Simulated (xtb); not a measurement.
# C3H6O (oxetane): PTB

Aim: the polarisability of C3H6O (oxetane). 

The results are computed with xtb 6.7.1 later snapshot.

1 further run of the same task is left out (set aside as unsound or not needed).

**Measured values to compare with.**

NIST CCCBDB quotes, for the gas: dipole moment 1.94 D.

How close the calculation comes is told below.

## (1) The molecule

C3H6O has 10 atoms, charge 0, and is taken as a singlet. As SMILES, `C1COC1`. Geometry: relaxed at PBE0-D4/def2-TZVP.

Bond lengths: C1–C2 1.532 Å, C2–O3 1.434 Å, C1–C4 1.532 Å, O3–C4 1.434 Å, C1–H5 1.089 Å, C1–H6 1.089 Å, C2–H7 1.095 Å, C2–H8 1.095 Å, C4–H9 1.095 Å, C4–H10 1.095 Å. Some angles: C1–C2–O3 91.9°, C2–C1–C4 84.4°, C2–O3–C4 91.7°, C1–C4–O3 91.9°, C1–C2–H7 115.7°, C1–C2–H8 115.8°, O3–C2–H7 111.7°, O3–C2–H8 111.8°, C2–C1–H5 115.3°, C2–C1–H6 115.5°.

## (2) The response to a field at PTB

Contents of .CHRG:

```
0
```

Contents of .UHF:

```
0
```

Contents of input.xyz:

```xyz
10

C     -0.59913000     0.51775000    -0.07519000
C     -0.41938000    -0.99709000     0.06127000
O      1.00828000    -0.87197000     0.10983000
C      0.93003000     0.55577000     0.00182000
H     -1.02519000     0.85183000    -1.02012000
H     -1.12186000     1.00350000     0.74745000
H     -0.81913000    -1.44133000     0.97880000
H     -0.74578000    -1.59559000    -0.79534000
H      1.34823000     1.05283000     0.88331000
H      1.44394000     0.92430000    -0.89183000
```

Run with:

```bash
$ xtb --alpha --ptb --parallel 1 -- input.xyz | tee run.log
```

Log:

```text
* xtb version 6.7.1
   ID    Z sym.   atoms
    1    6 C      1, 2, 4
    2    8 O      3
    3    1 H      5-10

           -------------------------------------------------
          |                Calculation Setup                |
           -------------------------------------------------

          program call               : xtb --alpha --ptb --parallel 1 -- input.xyz
          coordinate file            : input.xyz
          omp threads                :                     1

           -------------------------------------------------
          |                      P T B                      |
           -------------------------------------------------

                              @@@ @

          ...................................................
          :                      SETUP                      :
          :.................................................:
          :  # atomic orbitals                  82          :
          :  # shells                           38          :
          :  # electrons                        24          :
          :  # open shells                       0          :
          :  max. iterations                     2          :
          :  Hamiltonian                       PTB          :
          :  PC potential                    false          :
          :  electronic temp.          300.0000000     K    :
          :  -> integral cutoff          0.2500000E+02      :
          :  verbosity level                     2          :
          ...................................................

          --- Calculation progress: ---
              1st iteration...
              2nd iteration...
          --- Two-step SCF done. ---

           -------------------------------------------------
          |                Property Printout                |
           -------------------------------------------------

    * Orbital Energies and Occupations

         #    Occupation            Energy/Eh            Energy/eV
      -------------------------------------------------------------
         1        2.0000           -1.2378969             -33.6849
         2        2.0000           -0.8529806             -23.2108
         3        2.0000           -0.8006071             -21.7856
         4        2.0000           -0.6715766             -18.2745
         5        2.0000           -0.6017355             -16.3741
         6        2.0000           -0.5978181             -16.2675
         7        2.0000           -0.5477108             -14.9040
         8        2.0000           -0.4973029             -13.5323
         9        2.0000           -0.4749933             -12.9252
        10        2.0000           -0.4432908             -12.0626
        11        2.0000           -0.4331327             -11.7861
        12        2.0000           -0.3686196             -10.0306 (HOMO)
        13                          0.1705146               4.6399 (LUMO)
        14                          0.1866249               5.0783
        15                          0.2030468               5.5252
        16                          0.2243697               6.1054
        17                          0.3031973               8.2504
        18                          0.3410982               9.2818
        19                          0.3517859               9.5726
        20                          0.3600654               9.7979
        21                          0.3877198              10.5504
        22                          0.4159459              11.3185
        23                          0.4283792              11.6568
       ...                                ...                  ...
        82                        336.0670813            9144.8508
      -------------------------------------------------------------
                  HL-Gap            0.5391342 Eh           14.6706 eV
             Fermi-level            0.0000000 Eh            0.0000 eV

    * Atomic partial charges (q)     Shell populations (p)
    ------------------------------------------------------------------------------------
      #  sym   q                     1          2          3          4          5
    ------------------------------------------------------------------------------------
      1  C    -0.07651               0.54235    0.26175    2.20685    0.79968    0.26589
      2  C    -0.04268               0.54095    0.26072    2.11965    0.73005    0.39131
      3  O    -0.08700               1.08483    0.37776    3.42189    1.11242    0.09010
      4  C    -0.04274               0.54096    0.26072    2.11970    0.73007    0.39130
      5  H     0.04383               0.67502    0.13818    0.14296
      6  H     0.04359               0.67507    0.13836    0.14298
      7  H     0.04038               0.68600    0.13974    0.13389
      8  H     0.04041               0.68599    0.13968    0.13392
      9  H     0.04032               0.68603    0.13976    0.13389
     10  H     0.04040               0.68599    0.13969    0.13392
    ------------------------------------------------------------------------------------
      total:   0.00000

Wiberg/Mayer (AO) data.
largest (>0.10) Wiberg bond orders for each atom

 ---------------------------------------------------------------------------
     #   Z sym  total        # sym  WBO       # sym  WBO       # sym  WBO
 ---------------------------------------------------------------------------
     1   6      3.945 --     2      0.988     4      0.988     6      0.985
                             5      0.985
     2   6      3.990 --     3      0.995     1      0.988     7      0.981
                             8      0.981
     3   8      2.028 --     4      0.995     2      0.995
     4   6      3.990 --     3      0.995     1      0.988     9      0.981
                            10      0.981
     5   1      1.009 --     1      0.985
     6   1      1.009 --     1      0.985
     7   1      1.004 --     2      0.981
     8   1      1.004 --     2      0.981
     9   1      1.004 --     4      0.981
    10   1      1.004 --     4      0.981
 ---------------------------------------------------------------------------

Topologies differ in total number of bonds
Writing topology from bond orders to xtbtopo.mol

 --------------------------------------
    Molecular dipole moment (a.u.)
    X        Y        Z
 --------------------------------------
   -0.5811   0.5021  -0.0612
 --------------------------------------
    Total dipole moment (a.u. / Debye):
    0.7704   1.9581

 --------------------------------------
    Molecular quadrupole tensor: (a.u.)
         X         Y         Z
    X   -1.3894
    Y    6.7301   -0.4026
    Z   -1.0743    1.1062    1.7919

 --------------------------------------
    Numerical polarizability tensor: (a.u.)
         X         Y         Z
    X   34.6047    1.8941   -0.0176
    Y    1.8941   35.1304   -0.1786
    Z   -0.0176   -0.1786   31.7322
 --------------------------------------
    Total isotropic dipole polarizability (a.u. / Å³):
   33.8225   5.0120

------------------------------------------------------------------------
------------------------------------------------------------------------
 total:
 * wall-time:     0 d,  0 h,  0 min,  0.048 sec
 *  cpu-time:     0 d,  0 h,  0 min,  0.048 sec
 * ratio c/w:     1.000 speedup
 SCF:
 * wall-time:     0 d,  0 h,  0 min,  0.046 sec
 *  cpu-time:     0 d,  0 h,  0 min,  0.046 sec
 * ratio c/w:     1.000 speedup
```

Standard error:

```text
normal termination of xtb
```

Wall time 0.063 s (1 thread of Arm Neoverse N1, shared host).

## (3) What came out

Level: PTB.

| quantity | value |
| --- | --- |
| dipole moment | 1.96 D |
| HOMO energy | -10.03 eV |
| LUMO energy | 4.64 eV |
| HOMO–LUMO gap | 14.67 eV |
| mean static polarisability | 33.8 bohr³ |

The measured dipole moment is 1.94 D (NIST CCCBDB); the computed value is 0.02 D (0.9 %) too high.
